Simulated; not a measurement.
**C₂H₃NS: one molecule under many settings**

How do the results and run time of C₂H₃NS respond when the settings are drawn wide?

Program: an electronic-structure code, Gaussian basis. Level of theory: the settings change from run to run. These are calculated values, not measurements.

## 1. The relaxed structure

The geometry comes from an earlier relaxation with PBE0-D4 in a triple-zeta def2 set; it is a stationary point, not always the lowest conformer.

SMILES `NC=C=S`, 7 atoms, charge 0, spin multiplicity 1.

Atoms are counted from 1 here; the program's logs count them from 0.

Bond lengths: N1–C2 1.407 Å, N1–H5 1.010 Å, N1–H6 1.011 Å, C2–C3 1.311 Å, C2–H7 1.086 Å, C3–S4 1.558 Å. Angles: C2–N1–H5 112.6°, C2–N1–H6 112.1°, H5–N1–H6 109.4°, N1–C2–C3 126.2°, N1–C2–H7 116.3°, C3–C2–H7 117.3°, C2–C3–S4 178.0°.

Coordinates:

```xyz
7
C2H3NS
N    -0.04713    1.16123   -0.16896
C     0.34151   -0.08813    0.34768
C     0.09371   -1.25886   -0.18789
S    -0.15727   -2.64376   -0.85584
H    -0.68200    1.07763   -0.95019
H    -0.46198    1.75255    0.53905
H     0.97446   -0.06847    1.23036
```

## 2. BLYP/cc-pVTZ-DK

Options: density fitting with def2-universal-jkfit.

File in.yaml:

```yaml
crystal:
  periodic: [false, false, false]
  atoms:
    - {symbol: N, position_ang: [-0.047128, 1.161230, -0.168964]}
    - {symbol: C, position_ang: [0.341509, -0.088129, 0.347681]}
    - {symbol: C, position_ang: [0.093711, -1.258859, -0.187888]}
    - {symbol: S, position_ang: [-0.157271, -2.643758, -0.855844]}
    - {symbol: H, position_ang: [-0.682005, 1.077634, -0.950186]}
    - {symbol: H, position_ang: [-0.461977, 1.752550, 0.539046]}
    - {symbol: H, position_ang: [0.974460, -0.068466, 1.230355]}
basis:
  gaussian: {orbitals: cc-pVTZ-DK, fitting: {mean_field: def2-universal-jkfit}}
hamiltonian: {xc: {name: BLYP}}
```

Command:

```
$ dft run in.yaml --threads 2 --pin off --events-out ev --progress --plain --max-ram 4352MiB
```

The log of the run:

```text
Functional definition: BLYP
  name "BLYP"
  cite "Becke, Phys. Rev. A 38, 3098 (1988) doi:10.1103/PhysRevA.38.3098"
  cite "Lee, Yang & Parr, Phys. Rev. B 37, 785 (1988) doi:10.1103/PhysRevB.37.785"
  parameter beta = 0.0042
  parameter a = 0.04918
  parameter b = 0.132
  parameter c = 0.2533
  parameter d = 0.349
  exchange = b88_x(beta = beta)
  correlation = lyp_c(a = a, b = b, c = c, d = d)
409 factors; integrals over basis functions are off by at most 9.1e-1 eV
mean field evaluation 1: about -14457.4807 eV, gradient 9.6e1 eV
mean field evaluation 2: about -14283.8076 eV, gradient 2.4e2 eV
mean field evaluation 4: about -14458.9652 eV, gradient 8.5e1 eV
mean field evaluation 8: about -14478.6140 eV, gradient 2.5e-1 eV
mean field evaluation 16: about -14478.6134 eV, gradient 9.1e-5 eV
mean field -14478.61341531 eV, -532.0792290560 hartree, gradient 2.9e-5 eV, S^2 0.000000; 1 other end points of the search recorded, 0 dependent functions left out
reference -14478.61370785 eV, -532.0792398068 hartree; 19, 19 occupied and 147, 147 virtual orbitals, 409 factors
Total energy: -14478.61370785 eV, -532.0792398068 hartree
Relativity: scalar
```

Wall time 1.4 s (2 threads of Intel Xeon Platinum 8488C, shared host).

## 3. revPBE/cc-pVTZ

Set apart from the defaults: a point charge of -1.00 e beside it, high accuracy, the search for lower states set to off.

Changes to in.yaml since step 2:

```diff
@@ -11,3 +11,5 @@
 basis:
-  gaussian: {orbitals: cc-pVTZ-DK, fitting: {mean_field: def2-universal-jkfit}}
-hamiltonian: {xc: {name: BLYP}}
+  gaussian: {orbitals: cc-pVTZ, point_charges: [{charge: -1.00, position_ang: [4.925, -0.535, -0.206]}]}
+hamiltonian: {xc: {name: revPBE}}
+accuracy: high
+scf: {lower_state_search: off}
```

Launched as before.

The log of the run, cut to the lines that bear on the results:

```text
Functional definition: revPBE
  name "revPBE"
  cite "Zhang & Yang, Phys. Rev. Lett. 80, 890 (1998) doi:10.1103/PhysRevLett.80.890"
  cite "Perdew, Burke & Ernzerhof, Phys. Rev. Lett. 77, 3865 (1996) doi:10.1103/PhysRevLett.77.3865"
[...]
2834 factors; integrals over basis functions are off by at most 3.1e-9 eV
[...]
mean field -14445.43216248 eV, -530.8598405056 hartree, gradient 3.2e-8 eV, S^2 0.000000; 0 other end points of the search recorded, 0 dependent functions left out
reference -14445.43216645 eV, -530.8598406513 hartree; 19, 19 occupied and 147, 147 virtual orbitals, 2834 factors
Total energy: -14445.43216645 eV, -530.8598406513 hartree
Checks for a lower state left out: stability, starts, cluster_reference, orbital_swaps, neighbouring_geometries, increment
```

Run time: 6 s. Hardware: 2 threads of Intel Xeon Platinum 8488C, shared host; peak memory 0.47 GiB.

## 4. PBE-QIDH/6-31++G**

This run has atoms shaken by 0.03 Å.

File in.yaml:

```yaml
crystal:
  periodic: [false, false, false]
  atoms:
    - {symbol: N, position_ang: [-0.033199, 1.137380, -0.210920]}
    - {symbol: C, position_ang: [0.353069, -0.080999, 0.312844]}
    - {symbol: C, position_ang: [0.087945, -1.253878, -0.227412]}
    - {symbol: S, position_ang: [-0.178564, -2.646829, -0.821246]}
    - {symbol: H, position_ang: [-0.704706, 1.077018, -0.947581]}
    - {symbol: H, position_ang: [-0.459368, 1.778712, 0.535757]}
    - {symbol: H, position_ang: [1.003304, -0.098379, 1.210187]}
basis:
  gaussian: {orbitals: "6-31++G**"}
hamiltonian: {xc: {name: PBE-QIDH}}
```

Same command.

The log of the run, cut to the lines that bear on the results:

```text
Functional definition: PBE-QIDH
  name "PBE-QIDH"
  cite "Brémond, Sancho-García, Pérez-Jiménez & Adamo, J. Chem. Phys. 141, 031101 (2014) doi:10.1063/1.4890314"
  cite "Perdew, Burke & Ernzerhof, Phys. Rev. Lett. 77, 3865 (1996) doi:10.1103/PhysRevLett.77.3865"
[...]
880 factors; integrals over basis functions are off by at most 7.7e-4 eV
[...]
mean field -14427.92296783 eV, -530.2163894702 hartree, gradient 5.8e-6 eV, S^2 0.000000; 0 other end points of the search recorded, 0 dependent functions left out
8 core orbitals not correlated: weight in the atoms' cores, before any rotation towards them, 1.000 or more for the frozen orbitals, at most 0.000 for the correlated occupied ones
reference -14427.92299174 eV, -530.2163903492 hartree; 11, 11 occupied and 79, 79 virtual orbitals, 880 factors
second order -17.42353632 eV of doubles, -0.00000000 eV of singles
Total energy: -14433.73083718 eV, -530.4298247324 hartree
```

Run time: 3 s. Hardware: 2 threads of Intel Xeon Platinum 8488C, shared host.

## 5. LC-wPBE/6-31++G**

Set apart from the defaults: atoms shaken by 0.08 Å, finite nuclei.

File in.yaml:

```yaml
crystal:
  periodic: [false, false, false]
  atoms:
    - {symbol: N, position_ang: [-0.017094, 1.078224, -0.040958]}
    - {symbol: C, position_ang: [0.261804, 0.054657, 0.289310]}
    - {symbol: C, position_ang: [0.211312, -1.251585, -0.327787]}
    - {symbol: S, position_ang: [-0.069536, -2.761730, -0.759893]}
    - {symbol: H, position_ang: [-0.752425, 1.000418, -0.962709]}
    - {symbol: H, position_ang: [-0.514627, 1.730384, 0.513867]}
    - {symbol: H, position_ang: [0.976352, -0.123989, 1.092995]}
basis:
  gaussian: {orbitals: "6-31++G**", nuclear_model: gaussian}
hamiltonian: {xc: {name: LC-wPBE}}
output: {forces: true}
```

Same command.

The log of the run, cut to the lines that bear on the results:

```text
Functional definition: LC-wPBE
  name "LC-wPBE"
  cite "Vydrov & Scuseria, J. Chem. Phys. 125, 234109 (2006) doi:10.1063/1.2409292"
  cite "Heyd & Scuseria, J. Chem. Phys. 120, 7274 (2004) doi:10.1063/1.1668634"
  cite "Ernzerhof & Perdew, J. Chem. Phys. 109, 3313 (1998) doi:10.1063/1.476928"
  cite "Perdew, Burke & Ernzerhof, Phys. Rev. Lett. 77, 3865 (1996) doi:10.1103/PhysRevLett.77.3865"
  parent pbe
[...]
1009 factors; their error is unknown
334 factors; integrals over basis functions are off by at most 3.0e-5 eV
[...]
mean field -14436.15173801 eV, -530.5187911969 hartree, gradient 8.0e-5 eV, S^2 0.000000; 0 other end points of the search recorded, 0 dependent functions left out
[...]
reference -14436.15173803 eV, -530.5187911974 hartree; 19, 19 occupied and 79, 79 virtual orbitals, 1009 factors
Total energy: -14436.15173803 eV, -530.5187911974 hartree
Atom 0 at    -0.017094     1.078224    -0.040958 Å, force   -10.856666    22.973381   -12.992909 eV/Å
Atom 1 at     0.261804     0.054657     0.289310 Å, force     7.976899   -29.668434     6.128788 eV/Å
Atom 2 at     0.211312    -1.251585    -0.327787 Å, force    -0.461028     3.626419     1.687866 eV/Å
Atom 3 at    -0.069536    -2.761730    -0.759893 Å, force     0.284318     1.103663     0.257536 eV/Å
Atom 4 at    -0.752425     1.000418    -0.962709 Å, force     2.865705     0.752697     2.954837 eV/Å
Atom 5 at    -0.514627     1.730384     0.513867 Å, force     0.218055     0.923768     1.239872 eV/Å
Atom 6 at     0.976352    -0.123989     1.092995 Å, force    -0.027283     0.288507     0.724010 eV/Å
Dipole moment:    -0.291876     0.884253     0.245385 e Å
```

Wall time 2 s (2 threads of Intel Xeon Platinum 8488C, shared host).

Largest force 31.327 eV/Å, dipole 4.63 D.

## 6. r2SCAN/aug-pcseg-2

Set apart from the defaults: relativity set to scalar, the search for lower states set to off.

File in.yaml:

```yaml
crystal:
  periodic: [false, false, false]
  atoms:
    - {symbol: N, position_ang: [-0.047128, 1.161230, -0.168964]}
    - {symbol: C, position_ang: [0.341509, -0.088129, 0.347681]}
    - {symbol: C, position_ang: [0.093711, -1.258859, -0.187888]}
    - {symbol: S, position_ang: [-0.157271, -2.643758, -0.855844]}
    - {symbol: H, position_ang: [-0.682005, 1.077634, -0.950186]}
    - {symbol: H, position_ang: [-0.461977, 1.752550, 0.539046]}
    - {symbol: H, position_ang: [0.974460, -0.068466, 1.230355]}
basis:
  gaussian: {orbitals: aug-pcseg-2}
hamiltonian: {xc: {name: r2SCAN}, pseudopotentials: {relativity: scalar}}
scf: {lower_state_search: off}
output: {forces: true}
```

Launched as before.

The log of the run, cut to the lines that bear on the results:

```text
Functional definition: r2SCAN
  name "r2SCAN"
  cite "Furness, Kaplan, Ning, Perdew & Sun, J. Phys. Chem. Lett. 11, 8208 (2020) doi:10.1021/acs.jpclett.0c02405"
  cite "Furness, Kaplan, Ning, Perdew & Sun, J. Phys. Chem. Lett. 11, 9248 (2020) doi:10.1021/acs.jpclett.0c03077"
  parent r2scan
[...]
1097 factors; their error is unknown
[...]
mean field -14473.78169374 eV, -531.9016665633 hartree, gradient 9.1e-6 eV, S^2 0.000000; 0 other end points of the search recorded, 0 dependent functions left out
[...]
reference -14473.78171868 eV, -531.9016674797 hartree; 19, 19 occupied and 238, 238 virtual orbitals, 1097 factors
Total energy: -14473.78171868 eV, -531.9016674797 hartree
Relativity: scalar
Atom 0 at    -0.047128     1.161230    -0.168964 Å, force    -0.014973     0.201684    -0.084909 eV/Å
Atom 1 at     0.341509    -0.088129     0.347681 Å, force     0.102446    -0.104663     0.176821 eV/Å
Atom 2 at     0.093711    -1.258859    -0.187888 Å, force    -0.023563    -0.038914    -0.023147 eV/Å
Atom 3 at    -0.157271    -2.643758    -0.855844 Å, force    -0.011931    -0.091805    -0.049455 eV/Å
Atom 4 at    -0.682005     1.077634    -0.950186 Å, force    -0.019187    -0.000052     0.007785 eV/Å
Atom 5 at    -0.461977     1.752550     0.539046 Å, force    -0.019879     0.012746    -0.004268 eV/Å
Atom 6 at     0.974460    -0.068466     1.230355 Å, force    -0.012914     0.021003    -0.022828 eV/Å
Dipole moment:    -0.173734     0.368350     0.186582 e Å
Checks for a lower state left out: stability, starts, cluster_reference, orbital_swaps, neighbouring_geometries, increment
```

It took 6.5 s on 2 threads of Intel Xeon Platinum 8488C, shared host; peak memory 0.33 GiB.

Largest force 0.230 eV/Å, dipole 2.15 D.

## 7. r2SCANh/pcseg-2

This run has D3(BJ) dispersion.

Changes to in.yaml since step 6:

```diff
@@ -11,5 +11,4 @@
 basis:
-  gaussian: {orbitals: aug-pcseg-2}
-hamiltonian: {xc: {name: r2SCAN}, pseudopotentials: {relativity: scalar}}
-scf: {lower_state_search: off}
+  gaussian: {orbitals: pcseg-2}
+hamiltonian: {xc: {name: r2SCANh}, dispersion: d3bj}
 output: {forces: true}
```

Same command.

The log of the run, cut to the lines that bear on the results:

```text
Warning: the engine holds no damping parameters fitted to this dispersion correction and functional, so the run takes those fitted to r2scanh beside the three-body term, which d3bj leaves out (hamiltonian.dispersion, under Limitations)
Functional definition: r2SCANh
  name "r2SCANh"
  cite "Bursch, Neugebauer, Ehlert & Grimme, J. Chem. Phys. 156, 134105 (2022) doi:10.1063/5.0086040"
  cite "Furness, Kaplan, Ning, Perdew & Sun, J. Phys. Chem. Lett. 11, 8208 (2020) doi:10.1021/acs.jpclett.0c02405"
  cite "Furness, Kaplan, Ning, Perdew & Sun, J. Phys. Chem. Lett. 11, 9248 (2020) doi:10.1021/acs.jpclett.0c03077"
  parent r2scan
[...]
878 factors; their error is unknown
[...]
mean field -14445.28336566 eV, -530.8543723234 hartree, gradient 2.8e-5 eV, S^2 0.000000; 0 other end points of the search recorded, 0 dependent functions left out
[...]
reference -14445.28337600 eV, -530.8543727034 hartree; 19, 19 occupied and 147, 147 virtual orbitals, 878 factors
Total energy: -14445.32217790 eV, -530.8557986467 hartree
Atom 0 at    -0.047128     1.161230    -0.168964 Å, force    -0.121214     0.146379    -0.046776 eV/Å
Atom 1 at     0.341509    -0.088129     0.347681 Å, force     0.076463    -0.153469     0.103655 eV/Å
Atom 2 at     0.093711    -1.258859    -0.187888 Å, force     0.004138     0.087849     0.032304 eV/Å
Atom 3 at    -0.157271    -2.643758    -0.855844 Å, force    -0.002613    -0.038861    -0.019389 eV/Å
Atom 4 at    -0.682005     1.077634    -0.950186 Å, force     0.062560     0.008399     0.089504 eV/Å
Atom 5 at    -0.461977     1.752550     0.539046 Å, force     0.034521    -0.059530    -0.079376 eV/Å
Atom 6 at     0.974460    -0.068466     1.230355 Å, force    -0.053855     0.009234    -0.079922 eV/Å
Dipole moment:    -0.182705     0.374283     0.190646 e Å
```

Run time: 4.2 s. Hardware: 2 threads of Intel Xeon Platinum 8488C, shared host; peak memory 0.33 GiB.

Largest force 0.200 eV/Å, dipole 2.20 D.

## 8. PBE-QIDH/aug-cc-pVDZ

This run has unrestricted orbitals.

Changes to in.yaml since step 7:

```diff
@@ -11,4 +11,5 @@
 basis:
-  gaussian: {orbitals: pcseg-2}
-hamiltonian: {xc: {name: r2SCANh}, dispersion: d3bj}
+  gaussian: {orbitals: aug-cc-pVDZ}
+magnetization: {spin_polarized: true, initial_magnetization: 0}
+hamiltonian: {xc: {name: PBE-QIDH}}
 output: {forces: true}
```

Launched as before.

The log of the run, cut to the lines that bear on the results:

```text
Functional definition: PBE-QIDH
  name "PBE-QIDH"
  cite "Brémond, Sancho-García, Pérez-Jiménez & Adamo, J. Chem. Phys. 141, 031101 (2014) doi:10.1063/1.4890314"
  cite "Perdew, Burke & Ernzerhof, Phys. Rev. Lett. 77, 3865 (1996) doi:10.1103/PhysRevLett.77.3865"
[...]
1239 factors; integrals over basis functions are off by at most 6.8e-4 eV
[...]
mean field -14428.90456134 eV, -530.2524623665 hartree, gradient 7.9e-6 eV, S^2 0.000000; 6 other end points of the search recorded, 0 dependent functions left out
8 core orbitals not correlated: weight in the atoms' cores, before any rotation towards them, 1.000 or more for the frozen orbitals, at most 0.000 for the correlated occupied ones
reference -14428.90458165 eV, -530.2524631128 hartree; 11, 11 occupied and 104, 104 virtual orbitals, 1239 factors
second order -18.13303661 eV of doubles, -0.00000000 eV of singles
[...]
Total energy: -14434.94892719 eV, -530.4745887143 hartree
Atom 0 at    -0.047128     1.161230    -0.168964 Å, force     0.024490     0.167290    -0.093249 eV/Å
Atom 1 at     0.341509    -0.088129     0.347681 Å, force     0.132250     0.416747     0.293406 eV/Å
Atom 2 at     0.093711    -1.258859    -0.187888 Å, force     0.007617     0.242430     0.118183 eV/Å
Atom 3 at    -0.157271    -2.643758    -0.855844 Å, force    -0.144131    -0.802398    -0.386034 eV/Å
Atom 4 at    -0.682005     1.077634    -0.950186 Å, force    -0.039299     0.006056    -0.005254 eV/Å
Atom 5 at    -0.461977     1.752550     0.539046 Å, force    -0.036582    -0.019566     0.000828 eV/Å
Atom 6 at     0.974460    -0.068466     1.230355 Å, force     0.055655    -0.010560     0.072120 eV/Å
Dipole moment:    -0.177042     0.339133     0.192304 e Å
```

Run time: 19 s. Hardware: 2 threads of Intel Xeon Platinum 8488C, shared host; peak memory 0.78 GiB.

Largest force 0.902 eV/Å, dipole 2.06 D, ⟨S²⟩ 0.000.

## 9. HSE06/STO-3G

Options: D3(BJ) dispersion, high accuracy.

Changes to in.yaml since step 8:

```diff
@@ -11,5 +11,5 @@
 basis:
-  gaussian: {orbitals: aug-cc-pVDZ}
-magnetization: {spin_polarized: true, initial_magnetization: 0}
-hamiltonian: {xc: {name: PBE-QIDH}}
+  gaussian: {orbitals: STO-3G}
+hamiltonian: {xc: {name: HSE06}, dispersion: d3bj}
+accuracy: high
 output: {forces: true}
```

Launched as before.

The log of the run, cut to the lines that bear on the results:

```text
Functional definition: HSE06
  name "HSE06"
  cite "Heyd, Scuseria & Ernzerhof, J. Chem. Phys. 118, 8207 (2003) doi:10.1063/1.1564060"
  cite "Krukau, Vydrov, Izmaylov & Scuseria, J. Chem. Phys. 125, 224106 (2006) doi:10.1063/1.2404663"
  cite "Heyd & Scuseria, J. Chem. Phys. 120, 7274 (2004) doi:10.1063/1.1668634"
  cite "Ernzerhof & Perdew, J. Chem. Phys. 109, 3313 (1998) doi:10.1063/1.476928"
  cite "Perdew, Burke & Ernzerhof, Phys. Rev. Lett. 77, 3865 (1996) doi:10.1103/PhysRevLett.77.3865"
  parent pbe
[...]
  # The whole range is PBE's own exchange, as in plane waves. The composition of these papers is wPBEh.
[...]
510 factors; integrals over basis functions are off by at most 2.5e-8 eV
72 factors; integrals over basis functions are off by at most 9.1e-10 eV
[...]
mean field -14272.36833585 eV, -524.4998621839 hartree, gradient 2.7e-8 eV, S^2 0.000000; 0 other end points of the search recorded, 0 dependent functions left out
[...]
reference -14272.36833792 eV, -524.4998622600 hartree; 19, 19 occupied and 8, 8 virtual orbitals, 510 factors
Total energy: -14272.45682299 eV, -524.5031140261 hartree
Atom 0 at    -0.047128     1.161230    -0.168964 Å, force     1.637414     1.027053    -0.591054 eV/Å
Atom 1 at     0.341509    -0.088129     0.347681 Å, force     0.384563    -1.051527     0.713669 eV/Å
Atom 2 at     0.093711    -1.258859    -0.187888 Å, force    -0.241013    -0.645713    -0.382910 eV/Å
Atom 3 at    -0.157271    -2.643758    -0.855844 Å, force    -0.041758    -0.359393    -0.163778 eV/Å
Atom 4 at    -0.682005     1.077634    -0.950186 Å, force    -1.193153    -0.217923    -1.242577 eV/Å
Atom 5 at    -0.461977     1.752550     0.539046 Å, force    -0.836015     1.004041     1.221840 eV/Å
Atom 6 at     0.974460    -0.068466     1.230355 Å, force     0.289962     0.243462     0.444810 eV/Å
Dipole moment:    -0.258466     0.088234     0.089173 e Å
```

Wall time 1.6 s (2 threads of Intel Xeon Platinum 8488C, shared host).

Largest force 2.021 eV/Å, dipole 1.38 D.

## 10. HSE06/STO-3G

Options: a point charge of 2.00 e beside it, high accuracy, the search for lower states set to full.

Changes to in.yaml since step 9:

```diff
@@ -11,5 +11,5 @@
 basis:
-  gaussian: {orbitals: STO-3G}
-hamiltonian: {xc: {name: HSE06}, dispersion: d3bj}
+  gaussian: {orbitals: STO-3G, point_charges: [{charge: 2.00, position_ang: [4.226, 0.069, -0.183]}]}
+hamiltonian: {xc: {name: HSE06}}
 accuracy: high
-output: {forces: true}
+scf: {lower_state_search: full}
```

Launched as before.

The log of the run, cut to the lines that bear on the results:

```text
Functional definition: HSE06
  name "HSE06"
  cite "Heyd, Scuseria & Ernzerhof, J. Chem. Phys. 118, 8207 (2003) doi:10.1063/1.1564060"
  cite "Krukau, Vydrov, Izmaylov & Scuseria, J. Chem. Phys. 125, 224106 (2006) doi:10.1063/1.2404663"
  cite "Heyd & Scuseria, J. Chem. Phys. 120, 7274 (2004) doi:10.1063/1.1668634"
  cite "Ernzerhof & Perdew, J. Chem. Phys. 109, 3313 (1998) doi:10.1063/1.476928"
  cite "Perdew, Burke & Ernzerhof, Phys. Rev. Lett. 77, 3865 (1996) doi:10.1103/PhysRevLett.77.3865"
  parent pbe
[...]
  # The whole range is PBE's own exchange, as in plane waves. The composition of these papers is wPBEh.
[...]
510 factors; integrals over basis functions are off by at most 2.5e-8 eV
72 factors; integrals over basis functions are off by at most 9.1e-10 eV
[...]
mean field -14272.92772288 eV, -524.5204192780 hartree, gradient 2.3e-8 eV, S^2 0.000000; 0 other end points of the search recorded, 0 dependent functions left out
reference -14272.92772494 eV, -524.5204193536 hartree; 19, 19 occupied and 8, 8 virtual orbitals, 510 factors
Total energy: -14272.92772494 eV, -524.5204193536 hartree
```

Wall time 1.1 s (2 threads of Intel Xeon Platinum 8488C, shared host).

## 11. The runs in one table

```tsv
level	charge	multiplicity	geometry	functions	energy (eV)	time
BLYP/cc-pVTZ-DK	0	1	relaxed	166	-14478.614	1.4 s
revPBE/cc-pVTZ	0	1	relaxed, point charge	166	-14445.432	6 s
PBE-QIDH/6-31++G**	0	1	shaken	98	-14433.731	3 s
LC-wPBE/6-31++G**	0	1	shaken	98	-14436.152	2 s
r2SCAN/aug-pcseg-2	0	1	relaxed	257	-14473.782	6.5 s
r2SCANh/pcseg-2	0	1	relaxed	166	-14445.322	4.2 s
PBE-QIDH/aug-cc-pVDZ	0	1	relaxed	123	-14434.949	19 s
HSE06/STO-3G	0	1	relaxed	27	-14272.457	1.6 s
HSE06/STO-3G	0	1	relaxed, point charge	27	-14272.928	1.1 s
```

## 12. Results

```
                                         quantity                       value
                                             runs                           9
                                         quickest         HSE06/STO-3G, 1.1 s
                                          slowest  PBE-QIDH/aug-cc-pVDZ, 19 s
spread of total energies, same state and geometry                    206.2 eV
                  dipole, same state and geometry              1.38 to 2.20 D
```

**Reading.** Run time spans a factor of 16, from HSE06/STO-3G to PBE-QIDH/aug-cc-pVDZ. The jobs differ in tasks and options as well as level. Total energies at one charge and spin differ by 206 eV between levels, so only differences within one level mean anything. Some of these runs are scalar-relativistic and others not, which shifts the totals of all-electron atoms past neon by eV; core potentials, where a basis has them, take the core out of the total altogether. At the PBE0-D4/def2-TZVP geometry and in the same state, runs without warnings or point charges leave forces up to 2.02 eV/Å (HSE06/STO-3G), against 31.3 eV/Å where the atoms were moved. At that geometry and state the dipole changes by 59 % between the lowest and highest value.
